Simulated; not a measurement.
**C₃H₆S: single points with varied inputs**

Aim: run C₃H₆S under a spread of inputs, and see what each costs and gives.

Program: an electronic-structure code, Gaussian basis. Level of theory: the settings change from run to run. These are calculated values, not measurements.

## 1. The molecule

An earlier PBE0-D4 in a triple-zeta def2 set relaxation fixed the geometry.

10 atoms, charge 0, spin multiplicity 1.

Atoms are counted from 1 here; the program's logs count them from 0.

Bond lengths: C1–C2 1.528 Å, C1–H5 1.092 Å, C1–H6 1.091 Å, C1–H7 1.093 Å, C2–C3 1.486 Å, C2–H8 1.091 Å, C2–H9 1.098 Å, C3–S4 1.608 Å, C3–H10 1.095 Å. Angles: C2–C1–H5 110.7°, C2–C1–H6 110.4°, C2–C1–H7 111.4°, H5–C1–H6 108.2°, H5–C1–H7 108.0°, H6–C1–H7 107.9°, C1–C2–C3 111.5°, C1–C2–H8 111.2°, C1–C2–H9 108.8°, C3–C2–H8 109.6°, C3–C2–H9 107.6°, H8–C2–H9 107.9°, C2–C3–S4 126.5°, C2–C3–H10 114.4°, S4–C3–H10 119.2°.

## 2. r2SCAN0/def2-mTZVP

Set apart from the defaults: high accuracy.

File in.yaml:

```yaml
crystal:
  periodic: [false, false, false]
  atoms:
    - {symbol: C, position_ang: [-0.549076, 1.039380, 0.049973]}
    - {symbol: C, position_ang: [-0.206982, -0.406261, 0.405787]}
    - {symbol: C, position_ang: [0.943716, -0.905134, -0.391897]}
    - {symbol: S, position_ang: [0.935463, -2.157033, -1.401348]}
    - {symbol: H, position_ang: [-0.868198, 1.115947, -0.991260]}
    - {symbol: H, position_ang: [-1.359151, 1.406003, 0.682699]}
    - {symbol: H, position_ang: [0.311196, 1.698597, 0.189039]}
    - {symbol: H, position_ang: [-1.066392, -1.062758, 0.260307]}
    - {symbol: H, position_ang: [0.077499, -0.453067, 1.465774]}
    - {symbol: H, position_ang: [1.864926, -0.326875, -0.266174]}
basis:
  gaussian: {orbitals: def2-mTZVP}
hamiltonian: {xc: {name: r2SCAN0}}
accuracy: high
```

The run is started by

```bash
$ dft run in.yaml --threads 2 --pin off --events-out ev --progress --plain --max-ram 4352MiB
```

Log:

```text
Functional definition: r2SCAN0
  name "r2SCAN0"
  cite "Bursch, Neugebauer, Ehlert & Grimme, J. Chem. Phys. 156, 134105 (2022) doi:10.1063/5.0086040"
  cite "Furness, Kaplan, Ning, Perdew & Sun, J. Phys. Chem. Lett. 11, 8208 (2020) doi:10.1021/acs.jpclett.0c02405"
  cite "Furness, Kaplan, Ning, Perdew & Sun, J. Phys. Chem. Lett. 11, 9248 (2020) doi:10.1021/acs.jpclett.0c03077"
  parent r2scan
  parameter a = 0.25
  parameter k0 = 0.174
  parameter k1 = 0.065
  parameter a1 = 4.9479
  exchange = (1 - a)*r2scan_x(k0 = k0, k1 = k1, a1 = a1) + a*exact_x
  correlation = r2scan_c
2050 factors; integrals over basis functions are off by at most 4.1e-9 eV
mean field evaluation 1: about -14033.4390 eV, gradient 5.7e1 eV
mean field evaluation 2: about -14025.9884 eV, gradient 7.5e1 eV
mean field evaluation 4: about -14041.1328 eV, gradient 5.5e0 eV
mean field evaluation 8: about -14041.3987 eV, gradient 1.4e-1 eV
mean field evaluation 16: about -14041.3987 eV, gradient 4.8e-5 eV
mean field -14041.39871240 eV, -516.0118850789 hartree, gradient 5.0e-8 eV, S^2 0.000000; 0 other end points of the search recorded, 0 dependent functions left out
reference -14041.39871306 eV, -516.0118851031 hartree; 20, 20 occupied and 77, 77 virtual orbitals, 2050 factors
Total energy: -14041.39871306 eV, -516.0118851031 hartree
```

Run time: 6.5 s. Hardware: 2 threads of AMD EPYC 7B13, shared host.

## 3. BLYP/def2-mTZVPP

This run has charge +1, multiplicity 2, D4 dispersion, relativity set to none.

Changes to in.yaml since step 2:

```diff
@@ -14,4 +14,5 @@
 basis:
-  gaussian: {orbitals: def2-mTZVP}
-hamiltonian: {xc: {name: r2SCAN0}}
-accuracy: high
+  gaussian: {orbitals: def2-mTZVPP}
+total_charge: 1
+magnetization: {spin_polarized: true, initial_magnetization: 1}
+hamiltonian: {xc: {name: BLYP}, dispersion: d4, pseudopotentials: {relativity: none}}
```

Same command.

Log:

```text
Functional definition: BLYP
  name "BLYP"
  cite "Becke, Phys. Rev. A 38, 3098 (1988) doi:10.1103/PhysRevA.38.3098"
  cite "Lee, Yang & Parr, Phys. Rev. B 37, 785 (1988) doi:10.1103/PhysRevB.37.785"
  parameter beta = 0.0042
  parameter a = 0.04918
  parameter b = 0.132
  parameter c = 0.2533
  parameter d = 0.349
  exchange = b88_x(beta = beta)
  correlation = lyp_c(a = a, b = b, c = c, d = d)
1148 factors; their error is unknown
mean field evaluation 1: about -14000.3019 eV, gradient 8.3e1 eV
mean field evaluation 2: about -13774.9288 eV, gradient 1.8e2 eV
mean field evaluation 4: about -14021.1343 eV, gradient 4.1e1 eV
mean field evaluation 8: about -14034.6205 eV, gradient 7.8e-1 eV
mean field evaluation 16: about -14034.5859 eV, gradient 5.5e-4 eV
mean field -14034.58587722 eV, -515.7615180039 hartree, gradient 2.4e-5 eV, S^2 0.755026; 2 other end points of the search recorded, 0 dependent functions left out
reference -14034.58620095 eV, -515.7615299006 hartree; 20, 19 occupied and 94, 95 virtual orbitals, 1148 factors
Total energy: -14034.93468535 eV, -515.7743364662 hartree
```

Wall time 2.5 s (2 threads of AMD EPYC 7B13, shared host).

⟨S²⟩ 0.755.

## 4. BLYP/cc-pVTZ-DK

Set apart from the defaults: multiplicity 3, atoms shaken by 0.03 Å.

File in.yaml:

```yaml
crystal:
  periodic: [false, false, false]
  atoms:
    - {symbol: C, position_ang: [-0.558512, 1.055170, 0.058660]}
    - {symbol: C, position_ang: [-0.170007, -0.370555, 0.432945]}
    - {symbol: C, position_ang: [0.915484, -0.884687, -0.333555]}
    - {symbol: S, position_ang: [0.900861, -2.190318, -1.394416]}
    - {symbol: H, position_ang: [-0.832486, 1.155196, -1.005822]}
    - {symbol: H, position_ang: [-1.305524, 1.427258, 0.670712]}
    - {symbol: H, position_ang: [0.315247, 1.648703, 0.196529]}
    - {symbol: H, position_ang: [-1.068695, -1.037520, 0.224723]}
    - {symbol: H, position_ang: [0.098495, -0.469542, 1.441248]}
    - {symbol: H, position_ang: [1.816174, -0.358171, -0.275665]}
basis:
  gaussian: {orbitals: cc-pVTZ-DK}
magnetization: {spin_polarized: true, initial_magnetization: 2}
hamiltonian: {xc: {name: BLYP}}
output: {forces: true}
```

Launched as before.

Log:

```text
Functional definition: BLYP
  name "BLYP"
  cite "Becke, Phys. Rev. A 38, 3098 (1988) doi:10.1103/PhysRevA.38.3098"
  cite "Lee, Yang & Parr, Phys. Rev. B 37, 785 (1988) doi:10.1103/PhysRevB.37.785"
  parameter beta = 0.0042
  parameter a = 0.04918
  parameter b = 0.132
  parameter c = 0.2533
  parameter d = 0.349
  exchange = b88_x(beta = beta)
  correlation = lyp_c(a = a, b = b, c = c, d = d)
1125 factors; their error is unknown
mean field evaluation 1: about -14050.4148 eV, gradient 6.7e1 eV
mean field evaluation 2: about -13935.8531 eV, gradient 1.4e2 eV
mean field evaluation 4: about -14070.7600 eV, gradient 1.7e1 eV
mean field evaluation 8: about -14072.2327 eV, gradient 1.6e-1 eV
mean field evaluation 16: about -14072.2004 eV, gradient 4.1e-3 eV
mean field -14072.20043098 eV, -517.1438273585 hartree, gradient 3.0e-5 eV, S^2 2.004640; 1 other end points of the search recorded, 0 dependent functions left out
the calculation of the forces begins
reference -14072.20077836 eV, -517.1438401244 hartree; 21, 19 occupied and 187, 189 virtual orbitals, 1125 factors
Total energy: -14072.20077836 eV, -517.1438401244 hartree
Relativity: scalar
Atom 0 at    -0.558512     1.055170     0.058660 Å, force     1.176089    -0.610579    -1.414463 eV/Å
Atom 1 at    -0.170007    -0.370555     0.432945 Å, force    -3.434916    -0.793347    -1.216023 eV/Å
Atom 2 at     0.915484    -0.884687    -0.333555 Å, force     0.986412    -0.883366    -1.087436 eV/Å
Atom 3 at     0.900861    -2.190318    -1.394416 Å, force    -0.065906    -0.690932    -0.551804 eV/Å
Atom 4 at    -0.832486     1.155196    -1.005822 Å, force    -0.098713    -0.175824     0.265322 eV/Å
Atom 5 at    -1.305524     1.427258     0.670712 Å, force    -1.775375     0.810509     1.265348 eV/Å
Atom 6 at     0.315247     1.648703     0.196529 Å, force     0.831281     0.932350     0.123555 eV/Å
Atom 7 at    -1.068695    -1.037520     0.224723 Å, force     0.626517     0.546290     0.630572 eV/Å
Atom 8 at     0.098495    -0.469542     1.441248 Å, force     0.022124     0.108726     2.031575 eV/Å
Atom 9 at     1.816174    -0.358171    -0.275665 Å, force     1.732486     0.756173    -0.046646 eV/Å
Dipole moment:    -0.028448     0.168902     0.131670 e Å
```

It took 5.5 s on 2 threads of AMD EPYC 7B13, shared host.

Largest force 3.729 eV/Å, dipole 1.04 D, ⟨S²⟩ 2.005.

## 5. wB97/def2-TZVPP

This run has multiplicity 3, a point charge of 0.50 e beside it.

File in.yaml:

```yaml
crystal:
  periodic: [false, false, false]
  atoms:
    - {symbol: C, position_ang: [-0.549076, 1.039380, 0.049973]}
    - {symbol: C, position_ang: [-0.206982, -0.406261, 0.405787]}
    - {symbol: C, position_ang: [0.943716, -0.905134, -0.391897]}
    - {symbol: S, position_ang: [0.935463, -2.157033, -1.401348]}
    - {symbol: H, position_ang: [-0.868198, 1.115947, -0.991260]}
    - {symbol: H, position_ang: [-1.359151, 1.406003, 0.682699]}
    - {symbol: H, position_ang: [0.311196, 1.698597, 0.189039]}
    - {symbol: H, position_ang: [-1.066392, -1.062758, 0.260307]}
    - {symbol: H, position_ang: [0.077499, -0.453067, 1.465774]}
    - {symbol: H, position_ang: [1.864926, -0.326875, -0.266174]}
basis:
  gaussian: {orbitals: def2-TZVPP, point_charges: [{charge: 0.50, position_ang: [4.897, 0.109, 0.988]}]}
magnetization: {spin_polarized: true, initial_magnetization: 2}
hamiltonian: {xc: {name: wB97}}
output: {forces: true}
```

Launched as before.

Log:

```text
Functional definition: wB97
  name "wB97"
  cite "Chai & Head-Gordon, J. Chem. Phys. 128, 084106 (2008) doi:10.1063/1.2834918"
  cite "Becke, J. Chem. Phys. 107, 8554 (1997) doi:10.1063/1.475007"
  parameter omega = 0.4/bohr
  parameter cx1 = 1.13116
  parameter cx2 = -2.74915
  parameter cx3 = 12.0900
  parameter cx4 = -5.71642
  parameter css1 = -2.55352
  parameter css2 = 11.8926
  parameter css3 = -26.9452
  parameter css4 = 17.0927
  parameter cos1 = 3.99051
  parameter cos2 = -17.0066
  parameter cos3 = 1.07292
  parameter cos4 = 8.88211
  # The coefficients of nought are those of the uniform gas.
  exchange = spin_sum(e_x_unif_sr(omega)*poly(b97_u_x, 1, cx1, cx2, cx3, cx4)) + exact_x_lr(omega)
  correlation = spin_sum(e_c_pw_same_spin*poly(b97_u_same, 1, css1, css2, css3, css4))
      + integral(e_c_pw_opposite_spin*poly(b97_u_opposite, 1, cos1, cos2, cos3, cos4))
1178 factors; their error is unknown
362 factors; integrals over basis functions are off by at most 2.2e-5 eV
mean field evaluation 1: about -14038.4910 eV, gradient 2.8e1 eV
mean field evaluation 2: about -14039.8084 eV, gradient 2.4e1 eV
mean field evaluation 4: about -14042.4777 eV, gradient 1.4e0 eV
mean field evaluation 8: about -14042.4994 eV, gradient 1.0e-1 eV
mean field evaluation 16: about -14042.4688 eV, gradient 2.5e-3 eV
mean field -14042.46878840 eV, -516.0512096464 hartree, gradient 2.3e-5 eV, S^2 2.011530; 2 other end points of the search recorded, 0 dependent functions left out
the calculation of the forces begins
reference -14042.46877907 eV, -516.0512093037 hartree; 21, 19 occupied and 198, 200 virtual orbitals, 1178 factors
Total energy: -14042.46877907 eV, -516.0512093037 hartree
Atom 0 at    -0.549076     1.039380     0.049973 Å, force    -0.262654    -0.026256    -0.005295 eV/Å
Atom 1 at    -0.206982    -0.406261     0.405787 Å, force    -0.117195     0.125953     0.256333 eV/Å
Atom 2 at     0.943716    -0.905134    -0.391897 Å, force     0.811941     2.049964     1.473119 eV/Å
Atom 3 at     0.935463    -2.157033    -1.401348 Å, force    -0.029299    -1.946085    -1.577428 eV/Å
Atom 4 at    -0.868198     1.115947    -0.991260 Å, force     0.019460     0.022057    -0.005573 eV/Å
Atom 5 at    -1.359151     1.406003     0.682699 Å, force    -0.027533     0.059801     0.006090 eV/Å
Atom 6 at     0.311196     1.698597     0.189039 Å, force     0.031585    -0.032089     0.006647 eV/Å
Atom 7 at    -1.066392    -1.062758     0.260307 Å, force    -0.124236     0.066642     0.101966 eV/Å
Atom 8 at     0.077499    -0.453067     1.465774 Å, force    -0.233002    -0.069360     0.005504 eV/Å
Atom 9 at     1.864926    -0.326875    -0.266174 Å, force    -0.073175    -0.235234    -0.265454 eV/Å
Dipole moment:    -0.166404     0.131631     0.093115 e Å
```

It took 28 s on 2 threads of AMD EPYC 7B13, shared host; peak memory 0.79 GiB.

Largest force 2.652 eV/Å, dipole 1.11 D, ⟨S²⟩ 2.012.

## 6. PBEsol/def2-TZVPD

This run has charge +1, multiplicity 2, D3(BJ) dispersion.

Changes to in.yaml since step 5:

```diff
@@ -14,5 +14,5 @@
 basis:
-  gaussian: {orbitals: def2-TZVPP, point_charges: [{charge: 0.50, position_ang: [4.897, 0.109, 0.988]}]}
-magnetization: {spin_polarized: true, initial_magnetization: 2}
-hamiltonian: {xc: {name: wB97}}
-output: {forces: true}
+  gaussian: {orbitals: def2-TZVPD}
+total_charge: 1
+magnetization: {spin_polarized: true, initial_magnetization: 1}
+hamiltonian: {xc: {name: PBEsol}, dispersion: d3bj}
```

Launched as before.

Log:

```text
Functional definition: PBEsol
  name "PBEsol"
  cite "Perdew et al., Phys. Rev. Lett. 100, 136406 (2008) doi:10.1103/PhysRevLett.100.136406"
  cite "Perdew, Burke & Ernzerhof, Phys. Rev. Lett. 77, 3865 (1996) doi:10.1103/PhysRevLett.77.3865"
  parent pbesol
  exchange = pbesol_x
  correlation = pbesol_c
1121 factors; their error is unknown
mean field evaluation 1: about -13961.2497 eV, gradient 8.3e1 eV
mean field evaluation 2: about -13637.7986 eV, gradient 2.2e2 eV
mean field evaluation 4: about -13977.6026 eV, gradient 5.0e1 eV
mean field evaluation 8: about -13996.1136 eV, gradient 3.9e-1 eV
mean field evaluation 16: about -13996.0690 eV, gradient 1.8e-3 eV
mean field -13996.06903135 eV, -514.3460500257 hartree, gradient 6.1e-5 eV, S^2 0.755896; 2 other end points of the search recorded, 0 dependent functions left out
reference -13996.06907592 eV, -514.3460516637 hartree; 20, 19 occupied and 191, 192 virtual orbitals, 1121 factors
Total energy: -13996.14455639 eV, -514.3488255200 hartree
```

Wall time 6 s (2 threads of AMD EPYC 7B13, shared host).

⟨S²⟩ 0.756.

[end of part 1 of 2]
